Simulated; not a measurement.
**CH7NSi: single points with varied inputs**

How do the results and run time of CH7NSi respond when the settings are drawn wide?

Method: the settings change from run to run; program: unnamed code, Gaussian basis.

### Step 1. The relaxed structure

The structure was relaxed beforehand with PBE0-D4 in a triple-zeta def2 set.

SMILES `NC[SiH3]`, 10 atoms, charge 0, spin multiplicity 1.

Atoms are counted from 1 here; the program's logs count them from 0.

Bond lengths: N1–C2 1.458 Å, N1–H4 1.012 Å, N1–H5 1.012 Å, C2–Si3 1.883 Å, C2–H6 1.095 Å, C2–H7 1.102 Å, Si3–H8 1.490 Å, Si3–H9 1.485 Å, Si3–H10 1.489 Å. Angles: C2–N1–H4 110.9°, C2–N1–H5 111.3°, H4–N1–H5 107.1°, N1–C2–Si3 110.1°, N1–C2–H6 108.8°, N1–C2–H7 115.0°, Si3–C2–H6 107.0°, Si3–C2–H7 109.4°, H6–C2–H7 106.2°, C2–Si3–H8 109.4°, C2–Si3–H9 111.0°, C2–Si3–H10 110.0°, H8–Si3–H9 108.6°, H8–Si3–H10 108.5°, H9–Si3–H10 109.3°.

As a file:

```xyz
10
charge 0, multiplicity 1
N    -1.3045    0.5233   -0.5371
C     0.1436    0.5833   -0.3763
Si    0.7172   -0.7467    0.8275
H    -1.5868   -0.3614   -0.9394
H    -1.6363    1.2515   -1.1569
H     0.4096    1.5503    0.0643
H     0.7197    0.5029   -1.3121
H     0.2373   -2.0775    0.3587
H     0.1783   -0.5014    2.1896
H     2.2047   -0.7754    0.8845
```

### Step 2. RPA/def2-mTZVP

Set apart from the defaults: atoms shaken by 0.03 Å, density fitting with cc-pVTZ-jkfit, relativity set to none, correlated electrons set to all.

in.yaml

```yaml
crystal:
  periodic: [false, false, false]
  atoms:
    - {symbol: N, position_ang: [-1.332867, 0.522125, -0.527858]}
    - {symbol: C, position_ang: [0.126973, 0.611265, -0.375458]}
    - {symbol: Si, position_ang: [0.695036, -0.719908, 0.820706]}
    - {symbol: H, position_ang: [-1.539104, -0.371443, -0.970437]}
    - {symbol: H, position_ang: [-1.668915, 1.224103, -1.167196]}
    - {symbol: H, position_ang: [0.486331, 1.549763, 0.055501]}
    - {symbol: H, position_ang: [0.720623, 0.516268, -1.297049]}
    - {symbol: H, position_ang: [0.246647, -2.076640, 0.377795]}
    - {symbol: H, position_ang: [0.233753, -0.467227, 2.201568]}
    - {symbol: H, position_ang: [2.244351, -0.768683, 0.847685]}
basis:
  gaussian: {orbitals: def2-mTZVP, fitting: {mean_field: cc-pVTZ-jkfit}}
hamiltonian: {xc: {name: r2SCAN}, pseudopotentials: {relativity: none}}
correlation: {method: rpa, electrons: all}
```

The run is started by

```sh
dft run in.yaml --threads 2 --pin off --events-out ev --progress --plain --max-ram 4352MiB
```

The log of the run:

```text
Functional definition: r2SCAN
  name "r2SCAN"
  cite "Furness, Kaplan, Ning, Perdew & Sun, J. Phys. Chem. Lett. 11, 8208 (2020) doi:10.1021/acs.jpclett.0c02405"
  cite "Furness, Kaplan, Ning, Perdew & Sun, J. Phys. Chem. Lett. 11, 9248 (2020) doi:10.1021/acs.jpclett.0c03077"
  parent r2scan
  parameter k0 = 0.174
  parameter k1 = 0.065
  parameter a1 = 4.9479
  exchange = r2scan_x(k0 = k0, k1 = k1, a1 = a1)
  correlation = r2scan_c
489 factors; integrals over basis functions are off by at most 1.6e-1 eV
mean field evaluation 1: about -10507.9539 eV, gradient 6.4e1 eV
mean field evaluation 2: about -10507.9545 eV, gradient 6.4e1 eV
mean field evaluation 4: about -10516.2969 eV, gradient 9.4e0 eV
mean field evaluation 8: about -10516.5237 eV, gradient 1.6e-1 eV
mean field evaluation 16: about -10516.5238 eV, gradient 2.5e-6 eV
mean field -10516.52378232 eV, -386.4751206443 hartree, gradient 2.6e-6 eV, S^2 0.000000; 0 other end points of the search recorded, 0 dependent functions left out
reference -10484.72209804 eV, -385.3064303030 hartree; 17, 17 occupied and 64, 64 virtual orbitals, 489 factors
Total energy: -10505.39209747 eV, -386.0660387716 hartree
```

It took 2.2 s on 2 threads of Arm Neoverse V2, shared host.

### Step 3. wB97X-V/6-31G

Options: finite nuclei, a point charge of 0.50 e beside it, relativity set to none.

in.yaml

```yaml
crystal:
  periodic: [false, false, false]
  atoms:
    - {symbol: N, position_ang: [-1.304451, 0.523252, -0.537141]}
    - {symbol: C, position_ang: [0.143619, 0.583329, -0.376313]}
    - {symbol: Si, position_ang: [0.717243, -0.746708, 0.827504]}
    - {symbol: H, position_ang: [-1.586760, -0.361350, -0.939366]}
    - {symbol: H, position_ang: [-1.636303, 1.251546, -1.156883]}
    - {symbol: H, position_ang: [0.409640, 1.550304, 0.064318]}
    - {symbol: H, position_ang: [0.719706, 0.502924, -1.312094]}
    - {symbol: H, position_ang: [0.237295, -2.077478, 0.358747]}
    - {symbol: H, position_ang: [0.178303, -0.501442, 2.189645]}
    - {symbol: H, position_ang: [2.204708, -0.775377, 0.884482]}
basis:
  gaussian: {orbitals: 6-31G, nuclear_model: gaussian, point_charges: [{charge: 0.50, position_ang: [6.818, -0.634, -0.937]}]}
hamiltonian: {xc: {name: wB97X-V}, pseudopotentials: {relativity: none}}
output: {forces: true}
```

Launched as before.

The log of the run (excerpt; [...] marks lines left out):

```text
Functional definition: wB97X-V
  name "wB97X-V"
  cite "Mardirossian & Head-Gordon, Phys. Chem. Chem. Phys. 16, 9904 (2014) doi:10.1039/C3CP54374A"
  cite "Becke, J. Chem. Phys. 107, 8554 (1997) doi:10.1063/1.475007"
  cite "Vydrov & Van Voorhis, J. Chem. Phys. 133, 244103 (2010) doi:10.1063/1.3521275"
[...]
      + integral(e_c_pw_opposite_spin*poly(b97_u_opposite, cos0, cos1)) + vv10(b, c)
623 factors; integrals over basis functions are off by at most 2.1e-4 eV
233 factors; integrals over basis functions are off by at most 4.8e-6 eV
[...]
mean field -10513.80093335 eV, -386.3750577903 hartree, gradient 2.5e-5 eV, S^2 0.000000; 0 other end points of the search recorded, 0 dependent functions left out
[...]
reference -10513.80093190 eV, -386.3750577370 hartree; 17, 17 occupied and 28, 28 virtual orbitals, 623 factors
Total energy: -10513.80093190 eV, -386.3750577370 hartree
Atom 0 at    -1.304451     0.523252    -0.537141 Å, force    -0.094430    -0.138089    -0.558416 eV/Å
Atom 1 at     0.143619     0.583329    -0.376313 Å, force     0.464728     0.500458    -0.038808 eV/Å
Atom 2 at     0.717243    -0.746708     0.827504 Å, force    -0.148003    -0.299780     0.378246 eV/Å
Atom 3 at    -1.586760    -0.361350    -0.939366 Å, force    -0.267364    -0.347066     0.145995 eV/Å
Atom 4 at    -1.636303     1.251546    -1.156883 Å, force    -0.280632     0.381225     0.115233 eV/Å
Atom 5 at     0.409640     1.550304     0.064318 Å, force    -0.011959     0.102517     0.004468 eV/Å
Atom 6 at     0.719706     0.502924    -1.312094 Å, force     0.044056     0.012405    -0.170854 eV/Å
Atom 7 at     0.237295    -2.077478     0.358747 Å, force    -0.044576    -0.229547    -0.097308 eV/Å
Atom 8 at     0.178303    -0.501442     2.189645 Å, force    -0.030414     0.040638     0.213987 eV/Å
Atom 9 at     2.204708    -0.775377     0.884482 Å, force     0.372731    -0.019563    -0.000619 eV/Å
Dipole moment:     0.012110     0.080460    -0.380936 e Å
```

Wall time 3.8 s (2 threads of Arm Neoverse V2, shared host).

Largest force 0.684 eV/Å, dipole 1.87 D.

### Step 4. SVWN5/6-31++G**

Changes to in.yaml since step 3:

```diff
@@ -14,4 +14,3 @@
 basis:
-  gaussian: {orbitals: 6-31G, nuclear_model: gaussian, point_charges: [{charge: 0.50, position_ang: [6.818, -0.634, -0.937]}]}
-hamiltonian: {xc: {name: wB97X-V}, pseudopotentials: {relativity: none}}
-output: {forces: true}
+  gaussian: {orbitals: "6-31++G**"}
+hamiltonian: {xc: {name: SVWN5}}
```

Same command.

The log of the run:

```text
Functional definition: SVWN5
  name "SVWN5"
  cite "Dirac, Proc. Camb. Phil. Soc. 26, 376 (1930) doi:10.1017/S0305004100016108"
  cite "Slater, Phys. Rev. 81, 385 (1951) doi:10.1103/PhysRev.81.385"
  cite "Vosko, Wilk & Nusair, Can. J. Phys. 58, 1200 (1980) doi:10.1139/p80-159"
  exchange = slater_x
  correlation = vwn5_c
1069 factors; their error is unknown
mean field evaluation 1: about -10449.7696 eV, gradient 7.5e1 eV
mean field evaluation 2: about -10369.3222 eV, gradient 1.6e2 eV
mean field evaluation 4: about -10462.5571 eV, gradient 1.5e1 eV
mean field evaluation 8: about -10463.0966 eV, gradient 1.9e-1 eV
mean field evaluation 16: about -10463.0483 eV, gradient 1.0e-4 eV
mean field -10463.04830836 eV, -384.5099332233 hartree, gradient 3.3e-5 eV, S^2 0.000000; 0 other end points of the search recorded, 0 dependent functions left out
reference -10463.04839158 eV, -384.5099362817 hartree; 17, 17 occupied and 86, 86 virtual orbitals, 1069 factors
Total energy: -10463.04839158 eV, -384.5099362817 hartree
```

It took 0.75 s on 2 threads of Arm Neoverse V2, shared host.

### Step 5. B3LYP5/ANO-RCC-VTZP

This run has multiplicity 3.

Changes to in.yaml since step 4:

```diff
@@ -14,3 +14,5 @@
 basis:
-  gaussian: {orbitals: "6-31++G**"}
-hamiltonian: {xc: {name: SVWN5}}
+  gaussian: {orbitals: ANO-RCC-VTZP}
+magnetization: {spin_polarized: true, initial_magnetization: 2}
+hamiltonian: {xc: {name: B3LYP5}}
+output: {forces: true}
```

Launched as before.

The log of the run (excerpt; [...] marks lines left out):

```text
Functional definition: B3LYP5
  name "B3LYP5"
  cite "Stephens, Devlin, Chabalowski & Frisch, J. Phys. Chem. 98, 11623 (1994) doi:10.1021/j100096a001"
  cite "Becke, Phys. Rev. A 38, 3098 (1988) doi:10.1103/PhysRevA.38.3098"
  cite "Lee, Yang & Parr, Phys. Rev. B 37, 785 (1988) doi:10.1103/PhysRevB.37.785"
  cite "Vosko, Wilk & Nusair, Can. J. Phys. 58, 1200 (1980) doi:10.1139/p80-159"
[...]
1221 factors; their error is unknown
[...]
mean field -10529.70812556 eV, -386.9596363218 hartree, gradient 5.9e-5 eV, S^2 2.004106; 3 other end points of the search recorded, 0 dependent functions left out
[...]
reference -10529.70839876 eV, -386.9596463618 hartree; 18, 16 occupied and 174, 176 virtual orbitals, 1221 factors
Total energy: -10529.70839876 eV, -386.9596463618 hartree
Relativity: scalar
Atom 0 at    -1.304451     0.523252    -0.537141 Å, force     3.347294    -0.219643    -1.672917 eV/Å
Atom 1 at     0.143619     0.583329    -0.376313 Å, force    -0.790399     0.773087     2.045730 eV/Å
Atom 2 at     0.717243    -0.746708     0.827504 Å, force     0.285867    -1.397898     0.617954 eV/Å
Atom 3 at    -1.586760    -0.361350    -0.939366 Å, force    -0.880116    -1.478865     0.191631 eV/Å
Atom 4 at    -1.636303     1.251546    -1.156883 Å, force    -1.334952     1.935284    -0.033626 eV/Å
Atom 5 at     0.409640     1.550304     0.064318 Å, force    -0.185749     0.185210    -0.397658 eV/Å
Atom 6 at     0.719706     0.502924    -1.312094 Å, force    -0.522501    -0.378250    -0.498984 eV/Å
Atom 7 at     0.237295    -2.077478     0.358747 Å, force     0.096376     0.196496     0.076814 eV/Å
Atom 8 at     0.178303    -0.501442     2.189645 Å, force     0.009548     0.140545    -0.183888 eV/Å
Atom 9 at     2.204708    -0.775377     0.884482 Å, force    -0.025368     0.244032    -0.145057 eV/Å
Dipole moment:     0.541687    -0.072091     0.407771 e Å
```

Run time: 13 s. Hardware: 2 threads of Arm Neoverse V2, shared host; peak memory 0.6 GiB.

Largest force 3.749 eV/Å, dipole 3.27 D, ⟨S²⟩ 2.004.

### Step 6. B97M-V/def2-TZVP

Options: charge +1, multiplicity 2, a grid of angular degree 11.

Changes to in.yaml since step 5:

```diff
@@ -14,5 +14,5 @@
 basis:
-  gaussian: {orbitals: ANO-RCC-VTZP}
-magnetization: {spin_polarized: true, initial_magnetization: 2}
-hamiltonian: {xc: {name: B3LYP5}}
-output: {forces: true}
+  gaussian: {orbitals: def2-TZVP, final_grid: {core_spheres: 5, valence_spheres: 4, degree: 11}}
+total_charge: 1
+magnetization: {spin_polarized: true, initial_magnetization: 1}
+hamiltonian: {xc: {name: B97M-V}}
```

Launched as before.

The log of the run (excerpt; [...] marks lines left out):

```text
Functional definition: B97M-V
  name "B97M-V"
  cite "Mardirossian & Head-Gordon, J. Chem. Phys. 142, 074111 (2015) doi:10.1063/1.4907719"
  cite "Becke, J. Chem. Phys. 107, 8554 (1997) doi:10.1063/1.475007"
  cite "Vydrov & Van Voorhis, J. Chem. Phys. 133, 244103 (2010) doi:10.1063/1.3521275"
  # Of w^i u^j: cxij and so on, Table III.
[...]
  gx(w, u) = cx00 + cx01*u + cx02*u^2 + (cx10 + cx11*u)*w
  gss(w, u) = css00 + css02*u^2 + css10*w + (css32*w^3 + css42*w^4)*u^2
  gos(w, u) = cos00 + cos01*u + cos03*u^3 + cos10*w + cos32*w^3*u^2
[...]
      + integral(e_c_pw_mod_opposite_spin*gos(b97_w_opposite, b97_u_opposite)) + vv10(b, c)
895 factors; their error is unknown
[...]
mean field -10507.88821239 eV, -386.1577693027 hartree, gradient 3.9e-5 eV, S^2 0.754462; 5 other end points of the search recorded, 0 dependent functions left out
reference -10507.88826267 eV, -386.1577711507 hartree; 17, 16 occupied and 124, 125 virtual orbitals, 895 factors
Total energy: -10507.88826267 eV, -386.1577711507 hartree
```

It took 8 s on 2 threads of Arm Neoverse V2, shared host.

⟨S²⟩ 0.754.

[end of part 1 of 2]
